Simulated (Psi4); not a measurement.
**C2H3F3 (1,1,1-trifluoroethane): HSE06/cc-pVDZ**

Aim: the energy change on altering one bond length of C2H3F3 (1,1,1-trifluoroethane) at HSE06/cc-pVDZ, from 2 runs. 

The calculation is run with Psi4 1.11.

3 further runs of the same task are left out: 2 that didn't finish, 1 set aside as unsound or not needed.

**The experiment to reproduce.**

NIST CCCBDB quotes, for the gas: dipole moment 2.32 D.

How close the calculation comes is told below.

## 1. The molecule

The species is C2H3F3 (8 atoms), meant as a singlet with charge 0. SMILES: `CC(F)(F)F`. Geometry: relaxed at PBE0-D4/def2-TZVP.

Bond lengths: C1–C2 1.497 Å, C2–F3 1.341 Å, C2–F4 1.341 Å, C2–F5 1.341 Å, C1–H6 1.089 Å, C1–H7 1.089 Å, C1–H8 1.089 Å. Some angles: C1–C2–F3 111.8°, C1–C2–F4 111.8°, C1–C2–F5 111.8°, F3–C2–F4 107.1°, F3–C2–F5 107.1°, F4–C2–F5 107.1°, C2–C1–H6 109.3°, C2–C1–H7 109.3°, C2–C1–H8 109.3°, H6–C1–H7 109.7°.

## 2. Energy and forces at HSE06/cc-pVDZ

run.py

```python
import psi4

psi4.set_memory('1600 MB')
psi4.set_num_threads(1)
psi4.core.set_output_file('run.log', False)

m = psi4.geometry("""
C     -0.615400    -0.141500     0.471500
C      0.557600     0.109900    -0.423700
F      1.692800    -0.382000     0.093900
F      0.395200    -0.458200    -1.627700
F      0.754200     1.420300    -0.629900
H     -0.441600     0.335800     1.434900
H     -0.738000    -1.214600     0.611200
H     -1.512600     0.273100     0.014000
units angstrom
symmetry c1
no_reorient
no_com
""")

psi4.set_options({
    'basis': 'cc-pVDZ',
    'puream': True,
    'e_convergence': 1e-09,
    'd_convergence': 1e-08,
    'scf_type': 'pk',
    'dft_radial_points': 99,
    'dft_spherical_points': 590,
})

E = psi4.gradient("HSE06", molecule=m)
print('gradient / Eh bohr^-1')
print(E.np.round(6))
```

On the command line:

```sh
$ python run.py
```

run.log:

```text
[...]
  Running in c1 symmetry.
[...]
  Nuclear repulsion =  202.116392987853487
[...]
  Multiplicity = 1
[...]
  Nalpha       = 21
  Nbeta        = 21
[...]
    Number of basis functions: 85
[...]
   @RKS iter   1:  -377.06464951178731   -1.58528e-01   7.51829e-03 DIIS/ADIIS
[...]
   @RKS iter  11:  -377.24175212164943   -1.82467e-11   5.11258e-10 DIIS
[...]
    Orbital Energies [Eh]
    ---------------------
    Doubly Occupied:
       1A    -24.790829     2A    -24.790798     3A    -24.790773
       4A    -10.453619     5A    -10.240965     6A     -1.326050
       7A     -1.233689     8A     -1.233637     9A     -0.796479
      10A     -0.671215    11A     -0.588333    12A     -0.588318
      13A     -0.545424    14A     -0.461733    15A     -0.461732
      16A     -0.439032    17A     -0.439017    18A     -0.400628
      19A     -0.400611    20A     -0.397092    21A     -0.374925
[...]
  @RKS Final Energy:  -377.24175212164943
   => Energetics <=
    Nuclear Repulsion Energy =            202.1163929878534873
    One-Electron Energy =                -923.9092691153331316
    Two-Electron Energy =                 377.8762724481833857
    DFT Exchange-Correlation Energy =     -33.3251484423531750
    Empirical Dispersion Energy =           0.0000000000000000
    VV10 Nonlocal Energy =                  0.0000000000000000
    Total Energy =                       -377.2417521216494265
[...]
 Multipole Moments:
 ------------------------------------------------------------------------------------
     Multipole            Electronic (a.u.)      Nuclear  (a.u.)        Total (a.u.)
 ------------------------------------------------------------------------------------
 L = 1.  Multiply by 2.5417464519 to convert [e a0] to [Debye]
 Dipole X            :        -43.2570288           42.5959386           -0.6610901
 Dipole Y            :         -8.5045937            8.3631719           -0.1414218
 Dipole Z            :         32.8688736          -32.3642055            0.5046681
 Magnitude           :                                                    0.8436410
[...]
  -Total Gradient:
     Atom            X                  Y                   Z
    ------   -----------------  -----------------  -----------------
       1       -0.004295343252    -0.000951468963     0.003281344408
       2        0.002346739188     0.000572538711    -0.001747170201
       3       -0.003365037436     0.001628724870    -0.001867728628
       4        0.000790055269     0.001867055981     0.003609270738
       5       -0.000366697586    -0.004175589449     0.000458403373
       6       -0.000626595478    -0.002315602910    -0.004968386198
       7        0.000843953621     0.005400806954    -0.000880060203
       8        0.004690029654    -0.002007785520     0.002094610569
[...]
```

Standard output:

```text
gradient / Eh bohr^-1
[[-0.004295 -0.000951  0.003281]
 [ 0.002347  0.000573 -0.001747]
 [-0.003365  0.001629 -0.001868]
 [ 0.00079   0.001867  0.003609]
 [-0.000367 -0.004176  0.000458]
 [-0.000627 -0.002316 -0.004968]
 [ 0.000844  0.005401 -0.00088 ]
 [ 0.00469  -0.002008  0.002095]]
```

It took 96 s on 1 thread of Intel Xeon at 2.70GHz, shared host; peak memory 0.86 GiB.

## 3. The distorted shape, same level

c2h3f3.in

```
memory 1.6 GB

molecule molecule1 {
  0 1
  C
  C 1 R2
  F 2 R3 1 A3
  F 2 R4 3 A4 1 D4
  F 2 R5 3 A5 4 D5
  H 1 R6 2 A6 5 D6
  H 1 R7 6 A7 2 D7
  H 1 R8 7 A8 6 D8

  R2 = 2.2453
  R3 = 1.341102
  A3 = 111.77184
  R4 = 1.341166
  A4 = 107.07419
  D4 = -122.71325
  R5 = 1.341014
  A5 = 107.07739
  D5 = -114.5631
  R6 = 1.08911
  A6 = 109.29123
  D6 = -60.00548
  R7 = 1.089078
  A7 = 109.6525
  D7 = 119.78408
  R8 = 1.089113
  A8 = 109.64792
  D8 = -120.4361
  symmetry c1
}

set globals {
  basis                cc-pVDZ
  reference            rks
  puream               true
  e_convergence        1e-09
  d_convergence        1e-08
  scf_type             pk
  dft_radial_points    99
  dft_spherical_points 590
}

e = gradient("hse06")
```

On the command line:

```sh
$ psi4 -n 1 c2h3f3.in c2h3f3.out
```

c2h3f3.out, shortened:

```text
[...]
  Running in c1 symmetry.
[...]
  Nuclear repulsion =  185.865504923470468
[...]
  Multiplicity = 1
[...]
  Nalpha       = 21
  Nbeta        = 21
[...]
    Number of basis functions: 85
[...]
   @RKS iter   1:  -376.84567654475376   -4.18487e-01   8.72118e-03 DIIS/ADIIS
[...]
   @RKS iter  11:  -377.13562244376305   -3.18323e-12   7.12391e-09 DIIS
[...]
  @RKS Final Energy:  -377.13562244376305
   => Energetics <=
    Nuclear Repulsion Energy =            185.8655049234704677
    One-Electron Energy =                -891.3093639006524427
    Two-Electron Energy =                 361.4769400598107154
    DFT Exchange-Correlation Energy =     -33.1687035263917949
    Empirical Dispersion Energy =           0.0000000000000000
    VV10 Nonlocal Energy =                  0.0000000000000000
    Total Energy =                       -377.1356224437630544
[...]
 Multipole Moments:
 ------------------------------------------------------------------------------------
     Multipole            Electronic (a.u.)      Nuclear  (a.u.)        Total (a.u.)
 ------------------------------------------------------------------------------------
 L = 1.  Multiply by 2.5417464519 to convert [e a0] to [Debye]
 Dipole X            :          0.0000338           -0.0003265           -0.0002927
 Dipole Y            :         -0.0000580            0.0000854            0.0000274
 Dipole Z            :          7.9648342           -8.7358294           -0.7709952
 Magnitude           :                                                    0.7709953
[...]
  -Total Gradient:
     Atom            X                  Y                   Z
    ------   -----------------  -----------------  -----------------
       1        0.000024351373    -0.000017473387    -0.053110679299
       2       -0.000079138320     0.000004507958     0.036839077146
       3        0.000006888449    -0.007176087536     0.014937873200
       4        0.006242880467     0.003609701995     0.014959661348
       5       -0.006184839887     0.003573750067     0.014925984747
       6        0.008027008892     0.004640978820    -0.009507156226
       7       -0.008047453201     0.004649955958    -0.009502600173
       8       -0.000000723165    -0.009273013603    -0.009510921820
[...]
```

Wall time 84 s (1 thread of Intel Xeon at 2.70GHz, shared host); peak memory 0.84 GiB.

## 4. Outcome

Level: HSE06/cc-pVDZ.

```
                                                         quantity          value
                                        first shape: total energy  -377.24175 Eh
                                       first shape: dipole moment         2.14 D
                                         first shape: HOMO energy      -10.20 eV
                                         first shape: LUMO energy        1.83 eV
                                       first shape: HOMO–LUMO gap       12.03 eV
                            first shape: largest force on an atom     0.285 eV/Å
                                    distorted shape: total energy  -377.13562 Eh
                                   distorted shape: dipole moment         1.96 D
                                     distorted shape: HOMO energy       -8.06 eV
                                     distorted shape: LUMO energy       -1.63 eV
                                   distorted shape: HOMO–LUMO gap        6.43 eV
                        distorted shape: largest force on an atom     2.731 eV/Å
energy change with the C1–C2 bond stretched from 1.497 to 2.245 Å       2.888 eV
```

What this shows: With the C1–C2 bond stretched from 1.497 to 2.245 Å the energy rises by 2.89 eV (279 kJ/mol). The first shape isn't relaxed at this level, so the change isn't measured from a minimum. The largest force (first shape) is 0.28 eV/Å: the shape isn't a stationary point for this species at this level. Experiment gives 2.32 D for the dipole moment (NIST CCCBDB), so the computed value is 0.18 D (8 %) too low.
